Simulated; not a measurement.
# BHF (doublet): PBE, BLYP, r2SCAN, B97M-V, PBE0, B3LYP over vertical spin and charge gaps and displaced geometries, cc-pVDZ

How well do these functionals follow the top wave-function level for BHF (doublet) over vertical spin and charge gaps and displaced geometries?

Method: cc-pVDZ, all electrons in the functionals; program: unnamed code, Gaussian basis.

Plan: PBE, BLYP, r2SCAN, B97M-V, PBE0, B3LYP, at charge 0, doublet; charge 0, quartet; charge 1, singlet; charge 1, triplet; displaced geometry v1; displaced geometry v2 (not every functional at every point).

31 further runs of the same task are left out: 12 for a known fault of the program, 8 that didn't finish, 11 set aside as unsound or not needed. Runs told in other sessions of the task aren't counted.

**1. The system**

The geometry is a PBE0/def2-TZVP stationary point (not a proven minimum).

3 atoms, charge 0, spin multiplicity 2.

Atoms are counted from 1 here; the program's logs count them from 0.

Bond lengths: B1–F2 1.301 Å, B1–H3 1.206 Å. Angles: F2–B1–H3 121.0°.

No dispersion term is added; B97M-V holds VV10 nonlocal correlation. B3LYP takes the VWN-RPA correlation.

The geometry shown and the zero of energy belong to the point charge 0, doublet. The yardstick, UCCSDT(Q), and other wave-function levels (R restricted, U unrestricted, valence and pair active spaces) come from earlier runs.

**2. PBE, charge 0, doublet**

Contents of in.yaml:

```yaml
crystal:
  periodic: [false, false, false]
  atoms:
    - {symbol: B, position_ang: [0.000000, -0.193343, 0.758138]}
    - {symbol: F, position_ang: [0.000000, 0.073312, -0.515115]}
    - {symbol: H, position_ang: [0.000000, 0.691921, 1.577603]}
basis:
  gaussian: {orbitals: cc-pVDZ}
magnetization: {spin_polarized: true, initial_magnetization: 1}
hamiltonian: {xc: {name: PBE}}
output: {orbitals: {seedname: orbitals}}
```

Run with:

```sh
$ dft run in.yaml --threads 1 --pin off --events-out ev --progress --plain --max-ram 2393MiB
```

Output:

```text
Functional definition: PBE
  name "PBE"
  cite "Perdew, Burke & Ernzerhof, Phys. Rev. Lett. 77, 3865 (1996) doi:10.1103/PhysRevLett.77.3865"
  parent pbe
  parameter kappa = 0.804
  parameter beta = 0.06672455060314922
  exchange = pbe_x(kappa = kappa, mu = beta*pi^2/3)
  correlation = pbe_c(beta = beta)
348 factors; their error is unknown
mean field evaluation 1: about -3403.6780 eV, gradient 1.4e1 eV
mean field evaluation 2: about -3402.9336 eV, gradient 2.3e1 eV
mean field evaluation 4: about -3404.4314 eV, gradient 3.2e-1 eV
mean field evaluation 8: about -3404.4114 eV, gradient 5.2e-2 eV
mean field -3404.41141517 eV, -125.1098119146 hartree, gradient 3.0e-5 eV, S^2 0.751492; 0 other end points of the search recorded, 0 dependent functions left out
reference -3404.41143974 eV, -125.1098128176 hartree; 8, 7 occupied and 25, 26 virtual orbitals, 348 factors
Total energy: -3404.41143974 eV, -125.1098128176 hartree
```

Run time: 0.54 s. Hardware: 1 thread of Arm Neoverse V1, shared host.

From the report: ⟨S²⟩ of the determinant 0.751 (pure doublet: 0.75).

**3. PBE, charge 0, quartet**

Edit in.yaml of step 2 so:

```diff
@@ -8,3 +8,3 @@
   gaussian: {orbitals: cc-pVDZ}
-magnetization: {spin_polarized: true, initial_magnetization: 1}
+magnetization: {spin_polarized: true, initial_magnetization: 3}
 hamiltonian: {xc: {name: PBE}}
```

The command is unchanged.

Output, cut to the lines that bear on the results:

```text
Functional definition: PBE
  name "PBE"
  cite "Perdew, Burke & Ernzerhof, Phys. Rev. Lett. 77, 3865 (1996) doi:10.1103/PhysRevLett.77.3865"
  parent pbe
[...]
348 factors; their error is unknown
[...]
mean field -3397.42852605 eV, -124.8531954727 hartree, gradient 5.4e-5 eV, S^2 3.751995; 3 other end points of the search recorded, 0 dependent functions left out
reference -3397.42855230 eV, -124.8531964372 hartree; 9, 6 occupied and 24, 27 virtual orbitals, 348 factors
Total energy: -3397.42855230 eV, -124.8531964372 hartree
```

It took 1.1 s on 1 thread of Arm Neoverse V1, shared host.

From the report: ⟨S²⟩ of the determinant 3.752 (pure quartet: 3.75).

From charge 0, doublet: +161.0 kcal/mol.

**4. PBE, charge 1, singlet**

Edit in.yaml of step 3 so:

```diff
@@ -8,3 +8,3 @@
   gaussian: {orbitals: cc-pVDZ}
-magnetization: {spin_polarized: true, initial_magnetization: 3}
+total_charge: 1
 hamiltonian: {xc: {name: PBE}}
```

Launched as before.

Output, cut to the lines that bear on the results:

```text
Functional definition: PBE
  name "PBE"
  cite "Perdew, Burke & Ernzerhof, Phys. Rev. Lett. 77, 3865 (1996) doi:10.1103/PhysRevLett.77.3865"
  parent pbe
[...]
348 factors; their error is unknown
[...]
mean field -3395.31691865 eV, -124.7755953321 hartree, gradient 1.2e-5 eV, S^2 0.000000; 0 other end points of the search recorded, 0 dependent functions left out
reference -3395.31694098 eV, -124.7755961524 hartree; 7, 7 occupied and 26, 26 virtual orbitals, 348 factors
Total energy: -3395.31694098 eV, -124.7755961524 hartree
```

Wall time 0.3 s (1 thread of Arm Neoverse V1, shared host).

From charge 0, doublet: +209.7 kcal/mol.

**5. PBE, charge 1, triplet**

Edit in.yaml of step 4 so:

```diff
@@ -9,2 +9,3 @@
 total_charge: 1
+magnetization: {spin_polarized: true, initial_magnetization: 2}
 hamiltonian: {xc: {name: PBE}}
```

Launched as before.

Output, cut to the lines that bear on the results:

```text
Functional definition: PBE
  name "PBE"
  cite "Perdew, Burke & Ernzerhof, Phys. Rev. Lett. 77, 3865 (1996) doi:10.1103/PhysRevLett.77.3865"
  parent pbe
[...]
348 factors; their error is unknown
[...]
mean field -3390.02909495 eV, -124.5812713951 hartree, gradient 8.2e-6 eV, S^2 2.002911; 3 other end points of the search recorded, 0 dependent functions left out
reference -3390.02911982 eV, -124.5812723092 hartree; 8, 6 occupied and 25, 27 virtual orbitals, 348 factors
Total energy: -3390.02911982 eV, -124.5812723092 hartree
```

It took 1.1 s on 1 thread of Arm Neoverse V1, shared host.

From the report: ⟨S²⟩ of the determinant 2.003 (pure triplet: 2.00).

From charge 0, doublet: +331.7 kcal/mol.

**6. PBE, displaced geometry v1**

Contents of in.yaml:

```yaml
crystal:
  periodic: [false, false, false]
  atoms:
    - {symbol: B, position_ang: [-0.001028, -0.184803, 0.766772]}
    - {symbol: F, position_ang: [-0.001861, 0.065709, -0.517634]}
    - {symbol: H, position_ang: [0.046103, 0.743628, 1.532471]}
basis:
  gaussian: {orbitals: cc-pVDZ}
magnetization: {spin_polarized: true, initial_magnetization: 1}
hamiltonian: {xc: {name: PBE}}
output: {orbitals: {seedname: orbitals}}
```

The command is unchanged.

Output, cut to the lines that bear on the results:

```text
Functional definition: PBE
  name "PBE"
  cite "Perdew, Burke & Ernzerhof, Phys. Rev. Lett. 77, 3865 (1996) doi:10.1103/PhysRevLett.77.3865"
  parent pbe
[...]
348 factors; their error is unknown
[...]
mean field -3404.41428553 eV, -125.1099173983 hartree, gradient 3.4e-5 eV, S^2 0.751521; 0 other end points of the search recorded, 0 dependent functions left out
reference -3404.41430985 eV, -125.1099182921 hartree; 8, 7 occupied and 25, 26 virtual orbitals, 348 factors
Total energy: -3404.41430985 eV, -125.1099182921 hartree
```

It took 0.54 s on 1 thread of Arm Neoverse V1, shared host.

From the report: ⟨S²⟩ of the determinant 0.752 (pure doublet: 0.75).

From charge 0, doublet: -0.1 kcal/mol.

**7. PBE, displaced geometry v2**

Contents of in.yaml:

```yaml
crystal:
  periodic: [false, false, false]
  atoms:
    - {symbol: B, position_ang: [0.104529, -0.197719, 0.750879]}
    - {symbol: F, position_ang: [-0.060345, 0.077310, -0.510780]}
    - {symbol: H, position_ang: [0.016275, 0.663495, 1.573758]}
basis:
  gaussian: {orbitals: cc-pVDZ}
magnetization: {spin_polarized: true, initial_magnetization: 1}
hamiltonian: {xc: {name: PBE}}
output: {orbitals: {seedname: orbitals}}
```

The command is unchanged.

Output, cut to the lines that bear on the results:

```text
Functional definition: PBE
  name "PBE"
  cite "Perdew, Burke & Ernzerhof, Phys. Rev. Lett. 77, 3865 (1996) doi:10.1103/PhysRevLett.77.3865"
  parent pbe
[...]
348 factors; their error is unknown
[...]
mean field -3404.40446452 eV, -125.1095564830 hartree, gradient 3.0e-5 eV, S^2 0.751480; 0 other end points of the search recorded, 0 dependent functions left out
reference -3404.40448899 eV, -125.1095573820 hartree; 8, 7 occupied and 25, 26 virtual orbitals, 348 factors
Total energy: -3404.40448899 eV, -125.1095573820 hartree
```

Run time: 0.54 s. Hardware: 1 thread of Arm Neoverse V1, shared host.

From the report: ⟨S²⟩ of the determinant 0.751 (pure doublet: 0.75).

From charge 0, doublet: +0.2 kcal/mol.

**8. BLYP, charge 0, doublet**

Contents of in.yaml:

```yaml
crystal:
  periodic: [false, false, false]
  atoms:
    - {symbol: B, position_ang: [0.000000, -0.193343, 0.758138]}
    - {symbol: F, position_ang: [0.000000, 0.073312, -0.515115]}
    - {symbol: H, position_ang: [0.000000, 0.691921, 1.577603]}
basis:
  gaussian: {orbitals: cc-pVDZ}
magnetization: {spin_polarized: true, initial_magnetization: 1}
hamiltonian: {xc: {name: BLYP}}
```

Launched as before.

Output, cut to the lines that bear on the results:

```text
Functional definition: BLYP
  name "BLYP"
  cite "Becke, Phys. Rev. A 38, 3098 (1988) doi:10.1103/PhysRevA.38.3098"
  cite "Lee, Yang & Parr, Phys. Rev. B 37, 785 (1988) doi:10.1103/PhysRevB.37.785"
[...]
348 factors; their error is unknown
[...]
mean field -3407.66964349 eV, -125.2295495968 hartree, gradient 3.6e-5 eV, S^2 0.751276; 0 other end points of the search recorded, 0 dependent functions left out
reference -3407.66985852 eV, -125.2295574989 hartree; 8, 7 occupied and 25, 26 virtual orbitals, 348 factors
Total energy: -3407.66985852 eV, -125.2295574989 hartree
```

Run time: 0.51 s. Hardware: 1 thread of Arm Neoverse V1, shared host.

From the report: ⟨S²⟩ of the determinant 0.751 (pure doublet: 0.75).

**9. BLYP, charge 1, triplet**

Edit in.yaml of step 8 so:

```diff
@@ -8,3 +8,4 @@
   gaussian: {orbitals: cc-pVDZ}
-magnetization: {spin_polarized: true, initial_magnetization: 1}
+total_charge: 1
+magnetization: {spin_polarized: true, initial_magnetization: 2}
 hamiltonian: {xc: {name: BLYP}}
```

Launched as before.

Output, cut to the lines that bear on the results:

```text
Functional definition: BLYP
  name "BLYP"
  cite "Becke, Phys. Rev. A 38, 3098 (1988) doi:10.1103/PhysRevA.38.3098"
  cite "Lee, Yang & Parr, Phys. Rev. B 37, 785 (1988) doi:10.1103/PhysRevB.37.785"
[...]
348 factors; their error is unknown
[...]
mean field -3393.35362665 eV, -124.7034456818 hartree, gradient 9.6e-6 eV, S^2 2.002675; 4 other end points of the search recorded, 0 dependent functions left out
reference -3393.35383062 eV, -124.7034531773 hartree; 8, 6 occupied and 25, 27 virtual orbitals, 348 factors
Total energy: -3393.35383062 eV, -124.7034531773 hartree
```

It took 1.4 s on 1 thread of Arm Neoverse V1, shared host.

From the report: ⟨S²⟩ of the determinant 2.003 (pure triplet: 2.00).

From charge 0, doublet: +330.1 kcal/mol.

**10. r2SCAN, charge 0, doublet**

Edit in.yaml of step 9 so:

```diff
@@ -8,4 +8,4 @@
   gaussian: {orbitals: cc-pVDZ}
-total_charge: 1
-magnetization: {spin_polarized: true, initial_magnetization: 2}
-hamiltonian: {xc: {name: BLYP}}
+magnetization: {spin_polarized: true, initial_magnetization: 1}
+hamiltonian: {xc: {name: r2SCAN}}
+output: {forces: true}
```

Same command.

Output:

```text
Functional definition: r2SCAN
  name "r2SCAN"
  cite "Furness, Kaplan, Ning, Perdew & Sun, J. Phys. Chem. Lett. 11, 8208 (2020) doi:10.1021/acs.jpclett.0c02405"
  cite "Furness, Kaplan, Ning, Perdew & Sun, J. Phys. Chem. Lett. 11, 9248 (2020) doi:10.1021/acs.jpclett.0c03077"
  parent r2scan
  parameter k0 = 0.174
  parameter k1 = 0.065
  parameter a1 = 4.9479
  exchange = r2scan_x(k0 = k0, k1 = k1, a1 = a1)
  correlation = r2scan_c
348 factors; their error is unknown
mean field evaluation 1: about -3406.0439 eV, gradient 1.4e1 eV
mean field evaluation 2: about -3405.4748 eV, gradient 2.0e1 eV
mean field evaluation 4: about -3406.6929 eV, gradient 3.0e-1 eV
mean field evaluation 8: about -3406.6751 eV, gradient 5.0e-3 eV
mean field -3406.67508542 eV, -125.1930002620 hartree, gradient 3.1e-5 eV, S^2 0.752375; 0 other end points of the search recorded, 0 dependent functions left out
the calculation of the forces begins
reference -3406.67509335 eV, -125.1930005532 hartree; 8, 7 occupied and 25, 26 virtual orbitals, 348 factors
Total energy: -3406.67509335 eV, -125.1930005532 hartree
Atom 0 at     0.000000    -0.193343     0.758138 Å, force    -0.000000    -0.428579     0.777882 eV/Å
Atom 1 at     0.000000     0.073312    -0.515115 Å, force     0.000000     0.209899    -0.970851 eV/Å
Atom 2 at     0.000000     0.691921     1.577603 Å, force     0.000000     0.218680     0.192969 eV/Å
Dipole moment:     0.000000     0.067867     0.052345 e Å
```

It took 1.4 s on 1 thread of Arm Neoverse V1, shared host.

From the report: ⟨S²⟩ of the determinant 0.752 (pure doublet: 0.75).

**11. r2SCAN, charge 0, quartet**

Edit in.yaml of step 10 so:

```diff
@@ -8,3 +8,3 @@
   gaussian: {orbitals: cc-pVDZ}
-magnetization: {spin_polarized: true, initial_magnetization: 1}
+magnetization: {spin_polarized: true, initial_magnetization: 3}
 hamiltonian: {xc: {name: r2SCAN}}
```

The command is unchanged.

Output:

```text
Functional definition: r2SCAN
  name "r2SCAN"
  cite "Furness, Kaplan, Ning, Perdew & Sun, J. Phys. Chem. Lett. 11, 8208 (2020) doi:10.1021/acs.jpclett.0c02405"
  cite "Furness, Kaplan, Ning, Perdew & Sun, J. Phys. Chem. Lett. 11, 9248 (2020) doi:10.1021/acs.jpclett.0c03077"
  parent r2scan
  parameter k0 = 0.174
  parameter k1 = 0.065
  parameter a1 = 4.9479
  exchange = r2scan_x(k0 = k0, k1 = k1, a1 = a1)
  correlation = r2scan_c
348 factors; their error is unknown
mean field evaluation 1: about -3397.6149 eV, gradient 1.5e1 eV
mean field evaluation 2: about -3393.9952 eV, gradient 3.7e1 eV
mean field evaluation 4: about -3399.6972 eV, gradient 3.9e0 eV
mean field evaluation 8: about -3399.7548 eV, gradient 1.3e-2 eV
mean field evaluation 16: about -3399.7349 eV, gradient 9.7e-6 eV
mean field -3399.73494248 eV, -124.9379547129 hartree, gradient 9.7e-6 eV, S^2 3.754295; 0 other end points of the search recorded, 0 dependent functions left out
the calculation of the forces begins
reference -3399.73495111 eV, -124.9379550301 hartree; 9, 6 occupied and 24, 27 virtual orbitals, 348 factors
Total energy: -3399.73495111 eV, -124.9379550301 hartree
Atom 0 at     0.000000    -0.193343     0.758138 Å, force    -0.000000    -6.209771     2.162665 eV/Å
Atom 1 at     0.000000     0.073312    -0.515115 Å, force    -0.000000     2.269986    -3.641684 eV/Å
Atom 2 at     0.000000     0.691921     1.577603 Å, force     0.000000     3.939785     1.479019 eV/Å
Dipole moment:     0.000000     0.324194     0.198065 e Å
```

It took 1.5 s on 1 thread of Arm Neoverse V1, shared host.

From the report: ⟨S²⟩ of the determinant 3.754 (pure quartet: 3.75).

From charge 0, doublet: +160.0 kcal/mol.

**12. r2SCAN, charge 1, singlet**

Edit in.yaml of step 11 so:

```diff
@@ -8,4 +8,3 @@
   gaussian: {orbitals: cc-pVDZ}
-magnetization: {spin_polarized: true, initial_magnetization: 3}
+total_charge: 1
 hamiltonian: {xc: {name: r2SCAN}}
-output: {forces: true}
```

Launched as before.

Output, cut to the lines that bear on the results:

```text
Functional definition: r2SCAN
  name "r2SCAN"
  cite "Furness, Kaplan, Ning, Perdew & Sun, J. Phys. Chem. Lett. 11, 8208 (2020) doi:10.1021/acs.jpclett.0c02405"
  cite "Furness, Kaplan, Ning, Perdew & Sun, J. Phys. Chem. Lett. 11, 9248 (2020) doi:10.1021/acs.jpclett.0c03077"
  parent r2scan
[...]
348 factors; their error is unknown
[...]
mean field -3397.36333218 eV, -124.8507996419 hartree, gradient 6.5e-5 eV, S^2 0.000000; 0 other end points of the search recorded, 0 dependent functions left out
reference -3397.36333837 eV, -124.8507998695 hartree; 7, 7 occupied and 26, 26 virtual orbitals, 348 factors
Total energy: -3397.36333837 eV, -124.8507998695 hartree
```

It took 0.75 s on 1 thread of Arm Neoverse V1, shared host.

From charge 0, doublet: +214.7 kcal/mol.

**13. r2SCAN, charge 1, triplet**

Edit in.yaml of step 12 so:

```diff
@@ -9,2 +9,4 @@
 total_charge: 1
+magnetization: {spin_polarized: true, initial_magnetization: 2}
 hamiltonian: {xc: {name: r2SCAN}}
+output: {forces: true}
```

Launched as before.

Output:

```text
Functional definition: r2SCAN
  name "r2SCAN"
  cite "Furness, Kaplan, Ning, Perdew & Sun, J. Phys. Chem. Lett. 11, 8208 (2020) doi:10.1021/acs.jpclett.0c02405"
  cite "Furness, Kaplan, Ning, Perdew & Sun, J. Phys. Chem. Lett. 11, 9248 (2020) doi:10.1021/acs.jpclett.0c03077"
  parent r2scan
  parameter k0 = 0.174
  parameter k1 = 0.065
  parameter a1 = 4.9479
  exchange = r2scan_x(k0 = k0, k1 = k1, a1 = a1)
  correlation = r2scan_c
348 factors; their error is unknown
mean field evaluation 1: about -3379.4165 eV, gradient 6.1e1 eV
mean field evaluation 2: about -3230.5515 eV, gradient 1.8e2 eV
mean field evaluation 4: about -3391.2808 eV, gradient 1.5e1 eV
mean field evaluation 8: about -3392.2067 eV, gradient 6.2e-2 eV
mean field evaluation 16: about -3392.1882 eV, gradient 8.9e-5 eV
mean field -3392.18818515 eV, -124.6606164964 hartree, gradient 8.9e-5 eV, S^2 2.005906; 0 other end points of the search recorded, 0 dependent functions left out
the calculation of the forces begins
reference -3392.18819335 eV, -124.6606167980 hartree; 8, 6 occupied and 25, 27 virtual orbitals, 348 factors
Total energy: -3392.18819335 eV, -124.6606167980 hartree
Atom 0 at     0.000000    -0.193343     0.758138 Å, force    -0.000000    -5.840243    -1.721854 eV/Å
Atom 1 at     0.000000     0.073312    -0.515115 Å, force     0.000000     1.566597     0.027265 eV/Å
Atom 2 at     0.000000     0.691921     1.577603 Å, force     0.000000     4.273646     1.694589 eV/Å
Dipole moment:     0.000000     0.171454     0.821782 e Å
```

It took 1.4 s on 1 thread of Arm Neoverse V1, shared host.

From the report: ⟨S²⟩ of the determinant 2.006 (pure triplet: 2.00).

From charge 0, doublet: +334.1 kcal/mol.

**14. r2SCAN, displaced geometry v1**

Contents of in.yaml:

```yaml
crystal:
  periodic: [false, false, false]
  atoms:
    - {symbol: B, position_ang: [-0.001028, -0.184803, 0.766772]}
    - {symbol: F, position_ang: [-0.001861, 0.065709, -0.517634]}
    - {symbol: H, position_ang: [0.046103, 0.743628, 1.532471]}
basis:
  gaussian: {orbitals: cc-pVDZ}
magnetization: {spin_polarized: true, initial_magnetization: 1}
hamiltonian: {xc: {name: r2SCAN}}
```

Launched as before.

Output, cut to the lines that bear on the results:

```text
Functional definition: r2SCAN
  name "r2SCAN"
  cite "Furness, Kaplan, Ning, Perdew & Sun, J. Phys. Chem. Lett. 11, 8208 (2020) doi:10.1021/acs.jpclett.0c02405"
  cite "Furness, Kaplan, Ning, Perdew & Sun, J. Phys. Chem. Lett. 11, 9248 (2020) doi:10.1021/acs.jpclett.0c03077"
  parent r2scan
[...]
348 factors; their error is unknown
[...]
mean field -3406.67716730 eV, -125.1930767696 hartree, gradient 3.1e-5 eV, S^2 0.752420; 0 other end points of the search recorded, 0 dependent functions left out
reference -3406.67717516 eV, -125.1930770583 hartree; 8, 7 occupied and 25, 26 virtual orbitals, 348 factors
Total energy: -3406.67717516 eV, -125.1930770583 hartree
```

Wall time 1.3 s (1 thread of Arm Neoverse V1, shared host).

From the report: ⟨S²⟩ of the determinant 0.752 (pure doublet: 0.75).

From charge 0, doublet: 0.0 kcal/mol.

**15. r2SCAN, displaced geometry v2**

Contents of in.yaml:

```yaml
crystal:
  periodic: [false, false, false]
  atoms:
    - {symbol: B, position_ang: [0.104529, -0.197719, 0.750879]}
    - {symbol: F, position_ang: [-0.060345, 0.077310, -0.510780]}
    - {symbol: H, position_ang: [0.016275, 0.663495, 1.573758]}
basis:
  gaussian: {orbitals: cc-pVDZ}
magnetization: {spin_polarized: true, initial_magnetization: 1}
hamiltonian: {xc: {name: r2SCAN}}
output: {forces: true}
```

The command is unchanged.

Output:

```text
Functional definition: r2SCAN
  name "r2SCAN"
  cite "Furness, Kaplan, Ning, Perdew & Sun, J. Phys. Chem. Lett. 11, 8208 (2020) doi:10.1021/acs.jpclett.0c02405"
  cite "Furness, Kaplan, Ning, Perdew & Sun, J. Phys. Chem. Lett. 11, 9248 (2020) doi:10.1021/acs.jpclett.0c03077"
  parent r2scan
  parameter k0 = 0.174
  parameter k1 = 0.065
  parameter a1 = 4.9479
  exchange = r2scan_x(k0 = k0, k1 = k1, a1 = a1)
  correlation = r2scan_c
348 factors; their error is unknown
mean field evaluation 1: about -3406.0361 eV, gradient 1.4e1 eV
mean field evaluation 2: about -3405.4813 eV, gradient 2.0e1 eV
mean field evaluation 4: about -3406.6883 eV, gradient 2.9e-1 eV
mean field evaluation 8: about -3406.6706 eV, gradient 4.8e-3 eV
mean field -3406.67062344 eV, -125.1928362871 hartree, gradient 3.0e-5 eV, S^2 0.752341; 0 other end points of the search recorded, 0 dependent functions left out
the calculation of the forces begins
reference -3406.67063134 eV, -125.1928365775 hartree; 8, 7 occupied and 25, 26 virtual orbitals, 348 factors
Total energy: -3406.67063134 eV, -125.1928365775 hartree
Atom 0 at     0.104529    -0.197719     0.750879 Å, force     0.154710    -0.569604     0.530183 eV/Å
Atom 1 at    -0.060345     0.077310    -0.510780 Å, force    -0.118640     0.175200    -0.955508 eV/Å
Atom 2 at     0.016275     0.663495     1.573758 Å, force    -0.036070     0.394404     0.425326 eV/Å
Dipole moment:    -0.007319     0.066199     0.057289 e Å
```

Wall time 1.4 s (1 thread of Arm Neoverse V1, shared host).

From the report: ⟨S²⟩ of the determinant 0.752 (pure doublet: 0.75).

From charge 0, doublet: +0.1 kcal/mol.

**16. B97M-V, charge 0, doublet**

Contents of in.yaml:

```yaml
crystal:
  periodic: [false, false, false]
  atoms:
    - {symbol: B, position_ang: [0.000000, -0.193343, 0.758138]}
    - {symbol: F, position_ang: [0.000000, 0.073312, -0.515115]}
    - {symbol: H, position_ang: [0.000000, 0.691921, 1.577603]}
basis:
  gaussian: {orbitals: cc-pVDZ}
magnetization: {spin_polarized: true, initial_magnetization: 1}
hamiltonian: {xc: {name: B97M-V}}
```

Same command.

Output, cut to the lines that bear on the results:

```text
Functional definition: B97M-V
  name "B97M-V"
  cite "Mardirossian & Head-Gordon, J. Chem. Phys. 142, 074111 (2015) doi:10.1063/1.4907719"
  cite "Becke, J. Chem. Phys. 107, 8554 (1997) doi:10.1063/1.475007"
  cite "Vydrov & Van Voorhis, J. Chem. Phys. 133, 244103 (2010) doi:10.1063/1.3521275"
  # Of w^i u^j: cxij and so on, Table III.
[...]
  gx(w, u) = cx00 + cx01*u + cx02*u^2 + (cx10 + cx11*u)*w
[...]
  gos(w, u) = cos00 + cos01*u + cos03*u^3 + cos10*w + cos32*w^3*u^2
[...]
      + integral(e_c_pw_mod_opposite_spin*gos(b97_w_opposite, b97_u_opposite)) + vv10(b, c)
348 factors; their error is unknown
[...]
mean field -3407.40536655 eV, -125.2198375985 hartree, gradient 4.9e-5 eV, S^2 0.752027; 0 other end points of the search recorded, 0 dependent functions left out
reference -3407.40540159 eV, -125.2198388860 hartree; 8, 7 occupied and 25, 26 virtual orbitals, 348 factors
Total energy: -3407.40540159 eV, -125.2198388860 hartree
```

Wall time 2.1 s (1 thread of Arm Neoverse V1, shared host).

From the report: ⟨S²⟩ of the determinant 0.752 (pure doublet: 0.75).

[end of part 1 of 3]
